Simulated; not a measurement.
In plane-wave PAW PBE, Al in the fcc (Cu type) structure (Fm-3m) relaxes to a = 4.040 Å. Al has 12 nearest neighbours from 2.86 Å (cuboctahedral).

Electronic character: metallic (no gap).

An equation-of-state fit gives a bulk modulus of 77.8 GPa.

Measured, for comparison: a (Å) 4.018 [static lattice; 0 K; as given in Daniel Mejia-Rodriguez, S. B. Trickey, Physical review. B. (2018), arXiv:1807.09216] against 4.040; B₀ (GPa) 80.8 [static lattice; 0 K; as given in H. Levämäki, M. P. J. Punkkinen, K. Kokko et al., Physical Review B (2014), arXiv:1402.3671] against 77.8. The calculation is for a static lattice.

The cell was relaxed with PBE under the symmetry of its start.

Potentials: the earlier of the program's two PAW sets.
